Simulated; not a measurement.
# AlO+ (triplet): one geometry, many settings at distance Al1–O2 = 1.920 Å

What do other methods and options give for AlO+ (triplet) at this geometry, and how long do they take?

The runs use an electronic-structure code, Gaussian basis; the settings change from run to run.

38 further runs of the same task are left out: 18 for a known fault of the program, 17 that didn't finish, 3 set aside as unsound or not needed.

## (1) The system

The geometry derives from a PBE0/def2-TZVP stationary point (not a proven minimum). One bond is set to the value named and the two fragments are kept rigid.

2 atoms, charge 1, spin multiplicity 3.

Atoms are counted from 1 here; the program's logs count them from 0.

Bond lengths: Al1–O2 1.920 Å.

As a file:

```xyz
2
AlO
Al    0.0000    0.0000    0.0000
O     0.0000    0.0000    1.9200
```

## (2) CCSD on ROHF/STO-3G

in.yaml

```yaml
crystal:
  periodic: [false, false, false]
  atoms:
    - {symbol: Al, position_ang: [0.000000, 0.000000, 0.000000]}
    - {symbol: O, position_ang: [0.000000, 0.000000, 1.920000]}
basis:
  gaussian: {orbitals: STO-3G}
total_charge: 1
magnetization: {spin_polarized: false, initial_magnetization: 2}
correlation: {method: ccsd, electrons: outside_noble_gas, diis_vectors: 1}
scf: {lower_state_search: off}
output: {forces: true}
```

On the command line:

```
$ dft run in.yaml --threads 1 --pin off --events-out ev --progress --plain --max-ram 2393MiB
```

Standard output:

```text
Functional definition: HF
  name "HF"
  cite "Fock, Z. Phys. 61, 126 (1930) doi:10.1007/BF01340294"
  parent pbe
  exchange = exact_x
  correlation = 0
these checks for a lower state are left out or cut short: starts, cluster_reference, orbital_swaps, neighbouring_geometries, increment
161 factors; integrals over basis functions are off by at most 2.6e-5 eV
mean field evaluation 1: about -8501.9045 eV, gradient 2.2e1 eV
mean field evaluation 2: about -8501.9224 eV, gradient 2.2e1 eV
mean field evaluation 4: about -8506.4165 eV, gradient 8.4e0 eV
mean field evaluation 8: about -8507.6703 eV, gradient 2.8e0 eV
mean field evaluation 16: about -8508.1034 eV, gradient 3.2e-3 eV
mean field evaluation 32: about -8508.2293 eV, gradient 4.1e-7 eV
mean field -8508.22927188 eV, -312.6716586567 hartree, gradient 4.1e-7 eV, S^2 2.000000; 1 other end points of the search recorded, 0 dependent functions left out
6 core orbitals not correlated: weight in the atoms' cores, before any rotation towards them, 1.000 or more for the frozen orbitals, at most 0.000 for the correlated occupied ones
reference -8508.22927188 eV, -312.6716586567 hartree; 5, 3 occupied and 3, 5 virtual orbitals, 161 factors
second order -0.67314788 eV of doubles, -0.02492329 eV of singles
cycle   1  -0.97014656 eV  change   -2.7e-1 eV  update   6.2e-2
cycle   2  -1.17643809 eV  change   -2.1e-1 eV  update   2.8e-2
cycle   3  -1.17826018 eV  change   -1.8e-3 eV  update   4.0e-3
cycle   4  -1.17986051 eV  change   -1.6e-3 eV  update   2.5e-3
cycle   5  -1.18043474 eV  change   -5.7e-4 eV  update   1.4e-3
cycle   6  -1.18090316 eV  change   -4.7e-4 eV  update   8.1e-4
cycle   7  -1.18085869 eV  change    4.4e-5 eV  update   3.4e-4
cycle   8  -1.18076690 eV  change    9.2e-5 eV  update   1.6e-4
cycle   9  -1.18069189 eV  change    7.5e-5 eV  update   9.0e-5
cycle  10  -1.18064709 eV  change    4.5e-5 eV  update   6.0e-5
cycle  11  -1.18062115 eV  change    2.6e-5 eV  update   4.1e-5
cycle  12  -1.18061027 eV  change    1.1e-5 eV  update   2.7e-5
cycle  13  -1.18060629 eV  change    4.0e-6 eV  update   1.7e-5
cycle  14  -1.18060533 eV  change    9.7e-7 eV  update   1.1e-5
cycle  15  -1.18060498 eV  change    3.4e-7 eV  update   6.5e-6
cycle  16  -1.18060497 eV  change    1.1e-8 eV  update   4.5e-6
cycle  17  -1.18060489 eV  change    7.7e-8 eV  update   3.3e-6
cycle  18  -1.18060516 eV  change   -2.6e-7 eV  update   2.4e-6
cycle  19  -1.18060524 eV  change   -7.7e-8 eV  update   1.6e-6
cycle  20  -1.18060548 eV  change   -2.4e-7 eV  update   1.0e-6
cycle  21  -1.18060564 eV  change   -1.6e-7 eV  update   6.6e-7
cycle  22  -1.18060578 eV  change   -1.4e-7 eV  update   4.7e-7
cycle  23  -1.18060579 eV  change   -3.2e-9 eV  update   3.5e-7
cycle  24  -1.18060575 eV  change    3.5e-8 eV  update   2.7e-7
cycle  25  -1.18060586 eV  change   -1.1e-7 eV  update   1.9e-7
cycle  26  -1.18060591 eV  change   -5.0e-8 eV  update   1.3e-7
cycle  27  -1.18060591 eV  change   9.1e-10 eV  update   8.8e-8
cycle  28  -1.18060592 eV  change   -8.9e-9 eV  update   6.4e-8
cycle  29  -1.18060588 eV  change    4.1e-8 eV  update   4.8e-8
the calculation of the forces begins
Total energy: -8509.40987776 eV, -312.7150451225 hartree
Atom 0 at     0.000000     0.000000     0.000000 Å, force     0.000000     0.000000    -3.815298 eV/Å
Atom 1 at     0.000000     0.000000     1.920000 Å, force    -0.000000     0.000000     3.815298 eV/Å
Dipole moment:    -0.000000     0.000000    -0.158903 e Å
Checks for a lower state left out: starts, cluster_reference, orbital_swaps, neighbouring_geometries, increment
```

It took 0.24 s on 1 thread of Arm Neoverse V1, shared host.

From the report: correlation -1.1806 eV; T1 0.012; largest double amplitude 0.12.

## (3) BCCD on ROHF/6-31G

in.yaml

```yaml
crystal:
  periodic: [false, false, false]
  atoms:
    - {symbol: Al, position_ang: [0.000000, 0.000000, 0.000000]}
    - {symbol: O, position_ang: [0.000000, 0.000000, 1.920000]}
basis:
  gaussian: {orbitals: 6-31G}
total_charge: 1
magnetization: {spin_polarized: false, initial_magnetization: 2}
correlation: {method: bccd, electrons: outside_noble_gas}
accuracy: high
```

Launched as before.

Standard output:

```text
Functional definition: HF
  name "HF"
  cite "Fock, Z. Phys. 61, 126 (1930) doi:10.1007/BF01340294"
  parent pbe
  exchange = exact_x
  correlation = 0
409 factors; integrals over basis functions are off by at most 3.1e-9 eV
mean field evaluation 1: about -8602.7559 eV, gradient 4.8e1 eV
mean field evaluation 2: about -8602.8568 eV, gradient 4.7e1 eV
mean field evaluation 4: about -8608.4819 eV, gradient 1.4e1 eV
mean field evaluation 8: about -8609.4332 eV, gradient 1.7e0 eV
mean field evaluation 16: about -8609.4610 eV, gradient 9.7e-9 eV
mean field evaluation 32: about -8605.4650 eV, gradient 3.1e1 eV
mean field evaluation 64: about -8609.3898 eV, gradient 2.8e-1 eV
mean field evaluation 96: about -8603.2118 eV, gradient 1.1e0 eV
mean field evaluation 128: about -8609.1966 eV, gradient 4.0e-4 eV
mean field evaluation 160: about -8606.0452 eV, gradient 1.1e1 eV
mean field evaluation 192: about -8605.4705 eV, gradient 3.3e-3 eV
mean field evaluation 224: about -8609.3565 eV, gradient 2.0e0 eV
mean field evaluation 256: about -8609.3946 eV, gradient 3.5e-4 eV
mean field evaluation 288: about -8603.2252 eV, gradient 1.2e-1 eV
mean field evaluation 320: about -8602.7058 eV, gradient 1.8e-3 eV
mean field evaluation 352: about -8607.2009 eV, gradient 2.2e0 eV
mean field evaluation 384: about -8604.2789 eV, gradient 1.6e-2 eV
mean field evaluation 416: about -8604.8828 eV, gradient 3.7e1 eV
mean field evaluation 448: about -8609.4561 eV, gradient 3.2e-1 eV
mean field evaluation 480: about -8604.2308 eV, gradient 1.8e0 eV
mean field evaluation 512: about -8598.1051 eV, gradient 2.2e0 eV
mean field evaluation 544: about -8608.7829 eV, gradient 1.1e1 eV
mean field -8609.46098783 eV, -316.3918556006 hartree, gradient 2.9e-8 eV, S^2 2.000000; 8 other end points of the search recorded, 0 dependent functions left out
mean field evaluation 576: about -8598.3278 eV, gradient 2.5e1 eV
mean field evaluation 608: about -8609.3146 eV, gradient 4.4e-1 eV
mean field evaluation 640: about -8603.1237 eV, gradient 1.3e1 eV
mean field evaluation 672: about -8609.2762 eV, gradient 5.5e0 eV
determinant -8609.46098783 eV, -316.3918556006 hartree, with singles and doubles -8612.97886780 eV, -316.5211353051 hartree
determinant -8609.39462797 eV, -316.3894169208 hartree, with singles and doubles -8613.03040285 eV, -316.5230291832 hartree
determinant -8609.38171473 eV, -316.3889423676 hartree, with singles and doubles -8613.01667194 eV, -316.5225245815 hartree
determinant -8609.19657293 eV, -316.3821385321 hartree, with singles and doubles -8611.94469065 eV, -316.4831299957 hartree
determinant -8607.30668809 eV, -316.3126865454 hartree, with singles and doubles -8610.54014681 eV, -316.4315139615 hartree
determinant -8609.46098783 eV, -316.3918556006 hartree, with singles and doubles -8612.98577247 eV, -316.5213890469 hartree
determinant -8609.39462797 eV, -316.3894169208 hartree, with singles and doubles -8613.03022750 eV, -316.5230227390 hartree
determinant -8609.38171473 eV, -316.3889423676 hartree, with singles and doubles -8613.01434904 eV, -316.5224392165 hartree
6 core orbitals not correlated: weight in the atoms' cores, before any rotation towards them, 1.000 or more for the frozen orbitals, at most 0.000 for the correlated occupied ones
reference -8609.46098783 eV, -316.3918556006 hartree; 5, 3 occupied and 11, 13 virtual orbitals, 409 factors
second order -3.02026379 eV of doubles, -0.09807479 eV of singles
cycle   1  -3.51994978 eV  change    4.8e-3 eV  update   3.6e-2
cycle   2  -3.51778566 eV  change    2.2e-3 eV  update   1.2e-2
cycle   3  -3.52245322 eV  change   -4.7e-3 eV  update   6.2e-3
cycle   4  -3.51733046 eV  change    5.1e-3 eV  update   3.4e-3
cycle   5  -3.51832811 eV  change   -1.0e-3 eV  update   2.3e-3
cycle   6  -3.51930352 eV  change   -9.8e-4 eV  update   1.0e-3
cycle   7  -3.51964410 eV  change   -3.4e-4 eV  update   5.0e-4
cycle   8  -3.51979550 eV  change   -1.5e-4 eV  update   1.9e-4
cycle   9  -3.51983190 eV  change   -3.6e-5 eV  update   7.3e-5
cycle  10  -3.51983949 eV  change   -7.6e-6 eV  update   2.8e-5
cycle  11  -3.51985258 eV  change   -1.3e-5 eV  update   1.6e-5
cycle  12  -3.51985180 eV  change    7.8e-7 eV  update   8.5e-6
cycle  13  -3.51985105 eV  change    7.5e-7 eV  update   3.7e-6
cycle  14  -3.51985135 eV  change   -3.0e-7 eV  update   1.6e-6
cycle  15  -3.51985089 eV  change    4.6e-7 eV  update   6.8e-7
cycle  16  -3.51985113 eV  change   -2.5e-7 eV  update   3.2e-7
cycle  17  -3.51985131 eV  change   -1.7e-7 eV  update   1.9e-7
cycle  18  -3.51985137 eV  change   -6.4e-8 eV  update   1.1e-7
cycle  19  -3.51985145 eV  change   -7.9e-8 eV  update   7.1e-8
cycle  20  -3.51985141 eV  change    4.1e-8 eV  update   3.6e-8
cycle  21  -3.51985112 eV  change    2.9e-7 eV  update   6.7e-8
cycle  22  -3.51985112 eV  change   -3.9e-9 eV  update   3.2e-8
cycle  23  -3.51985111 eV  change    1.1e-8 eV  update   1.3e-8
cycle  24  -3.51985111 eV  change    5.8e-9 eV  update   6.5e-9
cycle  25  -3.51985110 eV  change   6.2e-10 eV  update   3.0e-9
cycle  26  -3.51985110 eV  change    2.3e-9 eV  update   1.2e-9
cycle  27  -3.51985110 eV  change   2.8e-10 eV  update  4.8e-10
Total energy: -8612.98083893 eV, -316.5212077427 hartree
```

It took 1.6 s on 1 thread of Arm Neoverse V1, shared host.

From the report: correlation -3.5199 eV; largest double amplitude 0.07.

## (4) BCCD on ROHF/6-31G

Changes to in.yaml since step 3:

```diff
@@ -6,3 +6,3 @@
 basis:
-  gaussian: {orbitals: 6-31G}
+  gaussian: {orbitals: 6-31G, fitting: {mean_field: def2-universal-jkfit}, point_charges: [{charge: -1.00, position_ang: [4.948, 0.585, -0.929]}]}
 total_charge: 1
@@ -10,2 +10 @@
 correlation: {method: bccd, electrons: outside_noble_gas}
-accuracy: high
```

Same command.

Standard output:

```text
Functional definition: HF
  name "HF"
  cite "Fock, Z. Phys. 61, 126 (1930) doi:10.1007/BF01340294"
  parent pbe
  exchange = exact_x
  correlation = 0
205 factors; integrals over basis functions are off by at most 3.1e-3 eV
mean field evaluation 1: about -8605.7917 eV, gradient 4.7e1 eV
mean field evaluation 2: about -8583.9462 eV, gradient 8.1e1 eV
mean field evaluation 4: about -8612.3025 eV, gradient 5.2e0 eV
mean field evaluation 8: about -8612.4658 eV, gradient 1.1e-1 eV
mean field evaluation 16: about -8612.2056 eV, gradient 6.0e0 eV
mean field evaluation 32: about -8612.4601 eV, gradient 1.1e-1 eV
mean field evaluation 64: about -8612.0135 eV, gradient 5.6e-1 eV
mean field evaluation 96: about -8612.4443 eV, gradient 2.9e-1 eV
mean field evaluation 128: about -8608.8286 eV, gradient 1.2e1 eV
mean field evaluation 160: about -8599.8498 eV, gradient 5.2e1 eV
mean field evaluation 192: about -8606.0354 eV, gradient 4.6e-1 eV
mean field evaluation 224: about -8604.9042 eV, gradient 6.1e0 eV
mean field evaluation 256: about -8607.4273 eV, gradient 2.2e-1 eV
mean field evaluation 288: about -8607.3016 eV, gradient 3.0e-1 eV
mean field evaluation 320: about -8603.4967 eV, gradient 4.6e-2 eV
mean field evaluation 352: about -8612.4720 eV, gradient 8.3e-4 eV
mean field evaluation 384: about -8608.4792 eV, gradient 3.8e0 eV
mean field -8612.47201996 eV, -316.5025089903 hartree, gradient 1.4e-6 eV, S^2 2.000000; 9 other end points of the search recorded, 0 dependent functions left out
mean field evaluation 416: about -8607.0669 eV, gradient 1.2e1 eV
mean field evaluation 448: about -8611.8172 eV, gradient 6.4e0 eV
mean field evaluation 480: about -8612.8512 eV, gradient 3.8e-2 eV
determinant -8612.47201996 eV, -316.5025089903 hartree, with singles and doubles -8615.92816947 eV, -316.6295201422 hartree
determinant -8612.44514522 eV, -316.5015213617 hartree, with singles and doubles -8615.89981035 eV, -316.6284779636 hartree
determinant -8610.32952003 eV, -316.4237735702 hartree, with singles and doubles -8613.51505031 eV, -316.5408396487 hartree
determinant -8612.47201996 eV, -316.5025089903 hartree, with singles and doubles -8615.93486335 eV, -316.6297661376 hartree
determinant -8612.44514522 eV, -316.5015213617 hartree, with singles and doubles -8615.90656941 eV, -316.6287263547 hartree
6 core orbitals not correlated: weight in the atoms' cores, before any rotation towards them, 1.000 or more for the frozen orbitals, at most 0.000 for the correlated occupied ones
reference -8612.47201996 eV, -316.5025089903 hartree; 5, 3 occupied and 11, 13 virtual orbitals, 205 factors
second order -2.98399615 eV of doubles, -0.08448525 eV of singles
cycle   1  -3.45498193 eV  change    7.9e-3 eV  update   3.4e-2
cycle   2  -3.45311275 eV  change    1.9e-3 eV  update   1.1e-2
cycle   3  -3.45736393 eV  change   -4.3e-3 eV  update   5.9e-3
cycle   4  -3.45266000 eV  change    4.7e-3 eV  update   3.1e-3
cycle   5  -3.45352713 eV  change   -8.7e-4 eV  update   2.1e-3
cycle   6  -3.45431389 eV  change   -7.9e-4 eV  update   9.4e-4
cycle   7  -3.45460234 eV  change   -2.9e-4 eV  update   4.6e-4
cycle   8  -3.45472867 eV  change   -1.3e-4 eV  update   1.8e-4
cycle   9  -3.45476542 eV  change   -3.7e-5 eV  update   7.1e-5
cycle  10  -3.45477366 eV  change   -8.2e-6 eV  update   3.0e-5
cycle  11  -3.45478650 eV  change   -1.3e-5 eV  update   1.9e-5
cycle  12  -3.45478507 eV  change    1.4e-6 eV  update   1.2e-5
cycle  13  -3.45478419 eV  change    8.8e-7 eV  update   6.6e-6
Total energy: -8615.92680415 eV, -316.6294699675 hartree
```

Wall time 1.2 s (1 thread of Arm Neoverse V1, shared host).

From the report: correlation -3.4548 eV; largest double amplitude 0.07.

(Continued in part 2 of 2.)
